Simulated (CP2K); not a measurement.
# C3H5N (propanenitrile): PBE/def2-SVPD

Aim: the energy change on altering one bond length of C3H5N (propanenitrile) at PBE/def2-SVPD, from 2 runs. 

Program for the calculation: CP2K 2026.2.

1 further run of the same task is left out (set aside as unsound or not needed).

**What was measured.**

NIST CCCBDB quotes, for the gas: dipole moment 4.02 D.

How close the calculation comes is told below.

**1. The structure to begin with**

C3H5N: 9 atoms, total charge 0, spin state singlet. SMILES: `CCC#N`. The coordinates come from a PBE0-D4/def2-TZVP relaxation.

Bond lengths: C1–C2 1.526 Å, C2–C3 1.455 Å, C3–N4 1.150 Å, C1–H5 1.091 Å, C1–H6 1.091 Å, C1–H7 1.091 Å, C2–H8 1.094 Å, C2–H9 1.094 Å. Some angles: C1–C2–C3 112.4°, C2–C3–N4 179.0°, C1–C2–H8 110.8°, C1–C2–H9 110.8°, C3–C2–H8 108.0°, C3–C2–H9 108.0°, C2–C1–H5 110.9°, C2–C1–H6 109.9°, C2–C1–H7 110.9°, H8–C2–H9 106.7°.

**2. A single-point energy at PBE/def2-SVPD**

molecule.xyz reads:

```xyz
9

C     -0.406530     0.827960    -0.438170
C     -0.117130    -0.318420     0.526230
C      0.980750    -1.159530     0.075140
N      1.850440    -1.812720    -0.296990
H     -0.677880     0.448780    -1.424000
H     -1.233850     1.430130    -0.060230
H      0.466080     1.472300    -0.550620
H     -0.999220    -0.953050     0.650040
H      0.137320     0.064530     1.518590
```

molecule.inp reads:

```
&GLOBAL
    PROJECT molecule
    RUN_TYPE ENERGY
    PRINT_LEVEL MEDIUM
&END GLOBAL

&FORCE_EVAL
    METHOD Quickstep
    &DFT
        BASIS_SET_FILE_NAME ./def2_svpd.basis
        POTENTIAL_FILE_NAME POTENTIAL
        CHARGE 0
        MULTIPLICITY 1
        &QS
            METHOD GAPW
            EPS_DEFAULT 1.0E-10
        &END QS
        &MGRID
            CUTOFF 280
            REL_CUTOFF 50
            NGRIDS 4
        &END MGRID
        # isolated system
        &POISSON
            PERIODIC NONE
            POISSON_SOLVER MULTIPOLE
        &END POISSON
        &SCF
            SCF_GUESS ATOMIC
            EPS_SCF 1.0E-07
            MAX_SCF 100
            ADDED_MOS 5
            &DIAGONALIZATION
                ALGORITHM STANDARD
            &END DIAGONALIZATION
            &MIXING
                METHOD PULAY_MIXING
                ALPHA 0.4
                NBUFFER 4
            &END MIXING
        &END SCF
        &XC
            &XC_FUNCTIONAL
                &GGA_X_PBE
                &END GGA_X_PBE
                &GGA_C_PBE
                &END GGA_C_PBE
            &END XC_FUNCTIONAL
        &END XC
        &PRINT
            &MOMENTS
                PERIODIC F
                REFERENCE COM
                MAX_MOMENT 1
            &END MOMENTS
            &MO ON
                ENERGIES T
                OCCUPATION_NUMBERS T
                NDIGITS 6
                &EACH
                    QS_SCF 0
                &END EACH
                ADD_LAST NUMERIC
            &END MO
            &LOWDIN ON
            &END LOWDIN
            &HIRSHFELD OFF
            &END HIRSHFELD
        &END PRINT
    &END DFT
    &SUBSYS
        &CELL
            ABC [angstrom] 11.7 11.9 11.5
            PERIODIC NONE
        &END CELL
        &TOPOLOGY
            COORD_FILE_NAME molecule.xyz
            COORD_FILE_FORMAT XYZ
            &CENTER_COORDINATES
            &END CENTER_COORDINATES
        &END TOPOLOGY
        &KIND C
            BASIS_SET def2-SVPD
            POTENTIAL ALL
            LEBEDEV_GRID 194
            RADIAL_GRID 100
        &END KIND
        &KIND N
            BASIS_SET def2-SVPD
            POTENTIAL ALL
            LEBEDEV_GRID 194
            RADIAL_GRID 100
        &END KIND
        &KIND H
            BASIS_SET def2-SVPD
            POTENTIAL ALL
            LEBEDEV_GRID 194
            RADIAL_GRID 100
        &END KIND
    &END SUBSYS
&END FORCE_EVAL
```

The run is started by

```console
$ OMP_NUM_THREADS=1 cp2k.psmp -i molecule.inp -o molecule.out
```

Log:

```text
CP2K| version string:                                       CP2K version 2026.2
[...]
 GLOBAL| Method name                                                        CP2K
[...]
 GLOBAL| Run type                                                         ENERGY
[...]
 DFT| Spin restricted Kohn-Sham (RKS) calculation                            RKS
 DFT| Multiplicity                                                             1
[...]
 DFT| Charge                                                                   0
[...]
 FUNCTIONAL| GGA_X_PBE:
[...]
 FUNCTIONAL| GGA_C_PBE:
[...]
 QS| Method:                                                                GAPW
[...]
 QS| Density cutoff [a.u.]:                                                140.0
[...]
 QS| Relative density cutoff [a.u.]:                                        25.0
[...]
                             - Atoms:                                          9
[...]
                             - Spherical basis functions:                    120
[...]
 Number of electrons:                                                         30
[...]
     1 NoMix/Diag. 0.40E+00    1.3     0.99818524      -172.2545619080 -1.72E+02
[...]
    39 Pulay/Diag. 0.40E+00    1.5     0.00000004      -171.7208967224  8.48E-08
  *** SCF run converged in    39 steps ***
[...]
  Overlap energy of the core charge distribution:               0.00003613017136
  Self energy of the core charge distribution:               -142.19018639468518
  Core Hamiltonian energy:                                    -26.79560641921012
  Hartree energy:                                              55.07487344331920
  Exchange-correlation energy:                                -10.37020374982692
[...]
                     Mulliken Population Analysis
 #  Atom  Element  Kind  Atomic population                           Net charge
       1     C        1          5.636422                              0.363578
       2     C        1          6.343667                             -0.343667
       3     C        1          6.005115                             -0.005115
       4     N        2          7.073409                             -0.073409
       5     H        3          1.008542                             -0.008542
       6     H        3          0.982081                              0.017919
       7     H        3          1.008600                             -0.008600
       8     H        3          0.971150                              0.028850
       9     H        3          0.971013                              0.028987
 # Total charge                             30.000000                 -0.000000
[...]
  Dipole moment [Debye]
    X= -0.3041911E+01 Y=  0.2454337E+01 Z=  0.1102532E+01  Total=      4.0611046
 ENERGY| Total FORCE_EVAL ( QS ) energy [hartree]           -171.720896722420889
[...]
```

Run time: 58 s. Hardware: 1 thread of Arm Neoverse V1, shared host; peak memory 1.1 GiB.

**3. The distorted shape**

molecule.xyz reads:

```xyz
9

C     -0.449931     0.999881    -0.582800
C     -0.117130    -0.318420     0.526230
C      0.980750    -1.159530     0.075140
N      1.850440    -1.812720    -0.296990
H     -0.721281     0.620701    -1.568630
H     -1.277251     1.602051    -0.204860
H      0.422679     1.644221    -0.695250
H     -0.999220    -0.953050     0.650040
H      0.137320     0.064530     1.518590
```

molecule.inp reads:

```
&GLOBAL
  PROJECT molecule
  RUN_TYPE ENERGY
  PRINT_LEVEL MEDIUM
&END

&FORCE_EVAL
  METHOD Quickstep
  &DFT
    BASIS_SET_FILE_NAME ./def2_svpd.basis
    POTENTIAL_FILE_NAME POTENTIAL
    &QS
      METHOD GAPW
      EPS_DEFAULT 1.0E-10
    &END
    &MGRID
      CUTOFF 280
      REL_CUTOFF 50
      NGRIDS 4
    &END
    # isolated system
    &POISSON
      PERIODIC NONE
      POISSON_SOLVER MULTIPOLE
    &END
    &SCF
      SCF_GUESS ATOMIC
      EPS_SCF 1.0E-06
      MAX_SCF 30
      &OT
        MINIMIZER DIIS
        PRECONDITIONER FULL_SINGLE_INVERSE
      &END
      &OUTER_SCF
        EPS_SCF 1.0E-06
        MAX_SCF 10
      &END
    &END
    &XC
      &XC_FUNCTIONAL
        &GGA_X_PBE
        &END
        &GGA_C_PBE
        &END
      &END
    &END
    &PRINT
      &MOMENTS
        PERIODIC F
        REFERENCE COM
        MAX_MOMENT 1
      &END
      &MO_CUBES
        NLUMO 5
        NHOMO -1
        WRITE_CUBE F
      &END
      &LOWDIN ON
      &END
      &HIRSHFELD OFF
      &END
      &MO_MOLDEN ON
        NDIGITS 8
        NLUMO 5
      &END
    &END
  &END
  # structure
  &SUBSYS
    # vacuum box
    &CELL
      ABC 11.7 12.1 11.7
      PERIODIC NONE
    &END
    &TOPOLOGY
      COORD_FILE_NAME molecule.xyz
      COORD_FILE_FORMAT XYZ
      &CENTER_COORDINATES
      &END
    &END
    &KIND C
      BASIS_SET def2-SVPD
      POTENTIAL ALL
      LEBEDEV_GRID 194
      RADIAL_GRID 100
    &END
    &KIND N
      BASIS_SET def2-SVPD
      POTENTIAL ALL
      LEBEDEV_GRID 194
      RADIAL_GRID 100
    &END
    &KIND H
      BASIS_SET def2-SVPD
      POTENTIAL ALL
      LEBEDEV_GRID 194
      RADIAL_GRID 100
    &END
  &END
&END
```

The run is started by

```console
$ OMP_NUM_THREADS=1 cp2k.psmp molecule.inp > molecule.out
```

Log, shortened:

```text
CP2K| version string:                                       CP2K version 2026.2
[...]
 GLOBAL| Method name                                                        CP2K
[...]
 GLOBAL| Run type                                                         ENERGY
[...]
 DFT| Spin restricted Kohn-Sham (RKS) calculation                            RKS
 DFT| Multiplicity                                                             1
[...]
 DFT| Charge                                                                   0
[...]
 FUNCTIONAL| GGA_X_PBE:
[...]
 FUNCTIONAL| GGA_C_PBE:
[...]
 QS| Method:                                                                GAPW
[...]
 QS| Density cutoff [a.u.]:                                                140.0
[...]
 QS| Relative density cutoff [a.u.]:                                        25.0
[...]
                             - Atoms:                                          9
[...]
                             - Spherical basis functions:                    120
[...]
 Number of electrons:                                                         30
[...]
     1 OT DIIS     0.80E-01    1.3     0.38758128      -163.8948492015 -1.64E+02
[...]
    13 OT DIIS     0.80E-01    1.4     0.00000098      -171.7052157606 -1.09E-11
  *** SCF run converged in    13 steps ***
[...]
  Overlap energy of the core charge distribution:               0.00003606700140
  Self energy of the core charge distribution:               -142.19018639468518
  Core Hamiltonian energy:                                    -27.02355287807717
  Hartree energy:                                              55.27666026268000
  Exchange-correlation energy:                                -10.29509266852657
[...]
                     Mulliken Population Analysis
 #  Atom  Element  Kind  Atomic population                           Net charge
       1     C        1          5.626777                              0.373223
       2     C        1          6.238975                             -0.238975
       3     C        1          6.009417                             -0.009417
       4     N        2          7.069288                             -0.069288
       5     H        3          1.038099                             -0.038099
[...]
  Dipole moment [Debye]
    X= -0.3064418E+01 Y=  0.2562271E+01 Z=  0.1005427E+01  Total=      4.1190746
[...]
 HOMO - LUMO gap [eV] :    7.174606
 ENERGY| Total FORCE_EVAL ( QS ) energy [hartree]           -171.705215760605654
[...]
```

Run time: 1.7 min. Hardware: 1 thread of Arm Neoverse V1, shared host; peak memory 0.81 GiB.

**4. Summary of results**

At PBE/def2-SVPD:

| quantity | value |
| --- | --- |
| first shape: total energy | -171.72090 Eh |
| first shape: dipole moment | 4.06 D |
| first shape: HOMO energy | -8.01 eV |
| first shape: LUMO energy | -0.54 eV |
| first shape: HOMO–LUMO gap | 7.46 eV |
| distorted shape: total energy | -171.70522 Eh |
| distorted shape: dipole moment | 4.12 D |
| distorted shape: HOMO energy | -7.91 eV |
| distorted shape: LUMO energy | -0.74 eV |
| distorted shape: HOMO–LUMO gap | 7.17 eV |
| energy change with the C1–C2 bond stretched from 1.526 to 1.755 Å | 0.427 eV |

With the C1–C2 bond stretched from 1.526 to 1.755 Å the energy rises by 0.43 eV (9.8 kcal/mol). The first shape isn't relaxed at this level, so the change isn't measured from a minimum. The measured dipole moment is 4.02 D (NIST CCCBDB); the computed value is 0.04 D (1.0 %) too high.
